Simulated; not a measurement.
Task: NaI (rock salt, space group No. 225) is relaxed with LDA in a plane-wave PAW code. What lattice parameters of the conventional cell result?

Result: a = 6.259 Å.

Task: Is it a metal or does it have a gap at this level?

Result: A gap of 3.62 eV, direct.

Measured, for comparison: gap (eV) 5.90 [temperature not stated; as given in arXiv:2211.14644] against 3.62 (no spin–orbit coupling); a (Å) 6.409 [0 K or low temperature; as given in Klaus Doll, Hermann Stoll, Physical review. B, Condensed matter (1998), arXiv:cond-mat/9801031] against 6.259. The calculation is for a static lattice.

Space group Fm-3m (rock salt). The LDA relaxation kept the symmetry of its start; phonons on a q-mesh show no instability. Spin–orbit coupling is left out wherever it is not named.

Potentials: the later of the program's two PAW sets.
